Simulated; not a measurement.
In plane-wave PAW PBEsol, MgSiN2 in the orthorhombic phase (Pna2_1; N on 4a, N on 4a, Si on 4a, Mg on 4a) relaxes to a = 5.276 Å, b = 6.472 Å, c = 4.994 Å. Si has 4 nearest neighbours from 1.74 Å (tetrahedral); Mg has 4 nearest neighbours from 2.07 Å (tetrahedral). Its formation energy from the elements is -123 kJ/mol of atoms, with no fitted shifts.

It is gapped at this level: 4.04 eV (indirect). The screened hybrid HSE06 puts the gap at 5.49 eV. The electron mass is 0.35 mₑ (isotropic).

An equation-of-state fit gives a bulk modulus of 177 GPa. The elastic constants imply a Debye temperature near 865 K. Born charges are N -2.56 to -2.53, Si +3.11, Mg +1.98 e. Without the LO–TO term the highest mode at Γ lies at 117.3 meV.

Measured, for comparison: gap (eV) 5.60 [soft X-ray absorption and emission; room temperature; as given in Dangqi Fang, Journal of Applied Physics (2021), arXiv:2108.07545] against 4.04; HSE06 5.49. The calculation is for a static lattice.

The PBEsol relaxation kept the symmetry of its start. The references are the lowest solids computed at this level, not always the standard phases (solids in place of the gases).

Potentials: the later of the program's two PAW sets.
